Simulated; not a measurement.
With HSE06 in a plane-wave PAW code, YN in the rock salt structure (Fm-3m) relaxes to a = 4.882 Å. Y has 6 nearest neighbours from 2.44 Å (octahedral); N has 6 nearest neighbours from 2.44 Å (octahedral).

The Kohn–Sham gap is 1.08 eV (indirect). The valence maximum lies at Γ and the conduction minimum at X (3 equivalent valleys). Gap from HSE06 with spin–orbit coupling: 1.06 eV (at the special points and the edges found without it).

The bulk modulus is 172 GPa. Bader charges are Y +1.99, N -1.99 e.

Measured, for comparison: a (Å) 4.877 [temperature not stated; as given in G. Soto, M.G. Moreno-Armenta, A. Reyes-Serrato, Computational Materials Science (2007), arXiv:cond-mat/0703568] against 4.882. The calculation is for a static lattice.

The cell was relaxed with HSE06 under the symmetry of its start. The run is not spin-polarised. The hybrid was solved on a coarse mesh, the path and, where they were found, the r²SCAN edge points; its band edges are the extreme levels among these. Spin–orbit coupling is left out wherever it is not named.

Potentials: the later of the program's two PAW sets.
